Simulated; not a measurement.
## BeO, first-principles data

BeO:
```yaml
crystal:
  lattice:
    - [2.69026, 0.00000, 0.00000]
    - [-1.34513, 2.32984, 0.00000]
    - [0.00000, 0.00000, 4.36940]
  atoms:
    - { symbol: Be, position: [0.33333, 0.66667, 0.99990] }
    - { symbol: Be, position: [0.66667, 0.33333, 0.49990] }
    - { symbol: O, position: [0.33333, 0.66667, 0.37760] }
    - { symbol: O, position: [0.66667, 0.33333, 0.87760] }
```

Space group P6_3mc (No. 186), wurtzite; conventional cell a = 2.6903 Å, b = 2.6903 Å, c = 4.3694 Å, α = 90.00°, β = 90.00°, γ = 120.00°.

Method: r²SCAN in a plane-wave PAW code. Structure relaxed to zero pressure with the same functional. Other levels are named where they apply.

**Cell and energy**

```yaml
volume_per_atom: 6.85 Å³
density: 3.03 g/cm³
Formation energy from the elements (no fitted shifts): -285 kJ/mol of atoms
```

**Electronic structure**

```yaml
band_gap: 8.55 eV (direct)
valence_band_maximum: at Γ
conduction_band_minimum: at Γ
electron_effective_mass: 0.53, 0.61, 0.61 mₑ (principal values)
hole_effective_mass: 0.38, 3.3, 3.3 mₑ (principal values)
HSE06 gap on the r²SCAN cell: 9.58 eV
```

**Mechanics**

```yaml
Bulk modulus (Birch–Murnaghan fit): 225 GPa
Pressure derivative B′: 3.7
Elastic constants (relaxed ions, GPa): C11 = 462, C12 = 126, C13 = 87.5, C33 = 501, C44 = 149
mechanical_stability: stable (all eigenvalues of C positive)
hill_bulk_and_shear_moduli: 225 and 167 GPa
Young's modulus: 401 GPa
Poisson's ratio: 0.20
debye_temperature_from_the_elastic_constants: 1280 K
Piezoelectric stress constants (proper, relaxed ions, C/m²): e15 = e24 = -0.04, e31 = e32 = -0.16, e33 = 0.25
```

**Dielectric response**

```yaml
Electronic dielectric constant ε∞ (DFPT): 2.93 (xx = yy), 2.98 (zz)
Static dielectric constant ε0 (ions relaxed, cell fixed): 6.68 (xx = yy), 7.46 (zz)
Born charges (a third of the trace): Be +1.83, O -1.83 e
Largest static χ(2) component: 0.50 pm/V
```

**Phonons**

```yaml
Highest zone-centre frequency (without LO–TO term): 897 cm⁻¹
zone_centre_stability: no imaginary mode at Γ
dynamical_stability_on_the_path: stable (no imaginary branch)
zero_point_energy: 117.2 meV/atom
Vibrational entropy at 300 K: 6.8 J/(K·mol of atoms)
```

**Charges**

```yaml
bader_charges: Be +1.76, O -1.76 e
```

Measured values beside these (the calculation is for a static lattice, so differences also hold thermal and zero-point effects unless the basis says static lattice):

| quantity | measured | r²SCAN | basis and source |
|---|---|---|---|
| gap (eV) | 11.29 | 8.55; HSE06 9.58 | Γ/Γ; static lattice; as given in Anna Miglio, Véronique Brousseau-Couture, Emile Godbout et al., npj Computational Materials (2020), arXiv:2011.12765 |
| ε∞ | 2.95 | 2.95 | temperature not stated; as given in Jiangang He, Cesare Franchini, Journal of Physics Condensed Matter (2017), arXiv:1706.08159 |
| K_Hill (GPa) | 224 | 225 | temperature not stated; as given in Cormac Toher, Corey Oses, Jose J. Plata et al., Physical Review Materials (2017), arXiv:1611.05714 |
| C11 (GPa) | 461 | 462 | temperature not stated; as given in arXiv:1811.08464 |
| C12 (GPa) | 126 | 126 | temperature not stated; as given in arXiv:1811.08464 |
| C13 (GPa) | 88.5 | 87.5 | temperature not stated; as given in arXiv:1811.08464 |
| C33 (GPa) | 492 | 501 | temperature not stated; as given in arXiv:1811.08464 |
| C44 (GPa) | 148 | 149 | temperature not stated; as given in arXiv:1811.08464 |

Symmetry was held in the r²SCAN relaxation. Signs of piezoelectric constants follow the polarity of the cell as given. The references are the lowest solids computed at this level, not always the standard phases (solids in place of the gases).

Potentials: the earlier of the program's two PAW sets. The files were generated under PBE; for other functionals the program regenerates the frozen cores, and for LDA and PBEsol the local potential too.
